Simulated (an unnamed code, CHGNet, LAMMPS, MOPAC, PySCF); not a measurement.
## 3C-SiC, equilibrium lattice constant a

Reference value: 4.346 Å (measured, static lattice: zero-point anharmonic expansion removed, our sources range from 4.341 to 4.348; as tabulated in Mejia-Rodriguez and Trickey (2018), arXiv:1807.09216).

Q: What do Tersoff SiC_Erhart-Albe.tersoff, AM1 semi-empirical Hartree-Fock (MOPAC), CHGNet 0.3.0, LDA, PBE, PBEsol-D3(BJ), r²SCAN+rVV10, PBE0, r²SCAN50, Hartree–Fock, MP2, CCSD(T) give, and how far is each from the reference?

A: 
| level (code) | value (Å) | error (%) |
|---|---|---|
| Tersoff SiC_Erhart-Albe.tersoff (LAMMPS) | 4.359 | +0.30 |
| AM1 semi-empirical Hartree-Fock (MOPAC) | 4.413 | +1.54 |
| CHGNet 0.3.0 | 4.378 | +0.74 |
| LDA (unnamed code) | 4.329 | -0.39 |
| PBE (unnamed code) | 4.380 | +0.78 |
| PBEsol-D3(BJ) (unnamed code) | 4.332 | -0.32 |
| r²SCAN+rVV10 (unnamed code) | 4.352 | +0.14 |
| PBE0 (unnamed code) | 4.348 | +0.05 |
| r²SCAN50 (unnamed code) | 4.319 | -0.62 |
| Hartree–Fock (unnamed code) | 4.366 | +0.46 |
| MP2 (PySCF) | 4.346 ± 0.02 | 0.00 |
| CCSD(T) (PySCF) | 4.360 ± 0.02 | +0.32 |

Once the reference is moved by up to 0.12 % (a margin picked here for doubts on the reference and the settings) and values within 0.10 % count as equal, the nearest can be MP2 (0.00 %), PBE0 (+0.05 %), r²SCAN+rVV10 (+0.14 %) or PBEsol-D3(BJ) (-0.32 %), going by the central values. CCSD(T) (+0.32 %) can be the nearest too, since its bar of ± 0.02 Å covers the reference; MP2's place is as uncertain. Farthest off among them: AM1 semi-empirical Hartree-Fock (MOPAC) (+1.54 %). Within 1 %: Tersoff SiC_Erhart-Albe.tersoff, CHGNet 0.3.0, LDA, PBE, PBEsol-D3(BJ), r²SCAN+rVV10, PBE0, r²SCAN50, Hartree–Fock, MP2, CCSD(T).

A ± on a computed value is a rough bar: the spread of its extrapolation, a floor set from checks against published values, or a statistical error. AM1 semi-empirical Hartree-Fock (MOPAC): the method was fitted mainly to molecules. AM1 semi-empirical Hartree-Fock (MOPAC): the run uses a supercell at the zone centre in place of a k mesh. Cutoffs and k meshes differ between the levels. The unnamed code's density-functional and Hartree–Fock values are scalar-relativistic unless marked +SOC, with PAW data made under PBE.

Empirical potentials (Tersoff SiC_Erhart-Albe.tersoff) are fitted to chosen data: where that held the value shown, agreement is built in, and what lay outside the fit can be far off. Machine-learned potentials (CHGNet 0.3.0) are trained on DFT data: a solid inside that data is no test of them.

Differences are worked out from the printed values.

The unnamed code is a first-principles code.
